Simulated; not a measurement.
### Question
LaAlO3 in space group R-3c (No. 167; La on 6a, Al on 6b, O on 18e) is relaxed with the unnamed program at the HSE06 level (PAW). What lattice parameters of the conventional cell result?

### Answer
a = 5.358 Å, c = 13.068 Å.

### Question
Give the free coordinates with the occupied sites.

### Answer
In one choice of origin and axes:

| atom | site | symmetry | x | y | z |
|---|---|---|---|---|---|
| La | 6a | 32 | 0.0000 | 0.0000 | 0.2500 |
| Al | 6b | -3. | 0.0000 | 0.0000 | 0.0000 |
| O | 18e | .2 | 0.4656 | 0.4656 | 0.2500 |

### Question
Is it a metal or does it have a gap at this level?

### Answer
A gap of 5.46 eV, indirect.

Measured, for comparison: a (Å) 5.360 [0 K or low temperature; 4 K; as given in arXiv:2109.13345] against 5.358; c (Å) 13.086 [0 K or low temperature; 4 K; as given in arXiv:2109.13345] against 13.068. The calculation is for a static lattice.

The cell was relaxed with HSE06 under the symmetry of its start. The hybrid was solved on a coarse mesh, the path and, where they were found, the r²SCAN edge points; its band edges are the extreme levels among these. Scalar-relativistic: spin–orbit coupling is off unless named, which matters more the heavier the elements.

Potentials: the later of the program's two PAW sets.
